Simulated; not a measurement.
Chalcopyrite CuInS2 was calculated with r²SCAN (PAW).

Run with plane-wave cutoff 560 eV, 10×10×10 k mesh, Fermi–Dirac smearing 0.01 eV, no spin polarisation, scalar-relativistic PAW data made under PBE.

Shape and atoms are relaxed at each volume.

The direct gap at Γ against volume; x = 100 ln(V/21.212 Å³). One gap is withheld.

```
V (Å³/atom)      x  gap (eV)
-----------  -----  --------
20.363       -4.08     0.488
20.787       -2.02     0.422
21.212        0.00     0.358
21.636        1.98     0.298
22.060        3.92         ?
```

Task: Fit a straight line to the rows shown, give the volume deformation potential and predict the withheld gap.

Result: Means of the 4 rows: x̄ = -1.030, ȳ = 0.3915 eV. Σ(x − x̄)(y − ȳ) = -0.6405 and Σ(x − x̄)² = 20.404, so the slope is -0.0314 eV per unit of x, and dE_g/d ln V = -3.1 eV. At x = 3.92: 0.3915 + (-0.0314) × (3.92 − (-1.030)) = 0.236 eV. The run gives 0.241 eV, 0.005 eV above the line, as the curve bends the same way over all rows.

Measured, for comparison: band gap 1.55 eV (temperature not stated, not corrected to a static lattice, direct or pseudo-direct at Γ; as tabulated in Ghosh et al. (2024), arXiv:2401.16805).

Spin–orbit coupling is not included.
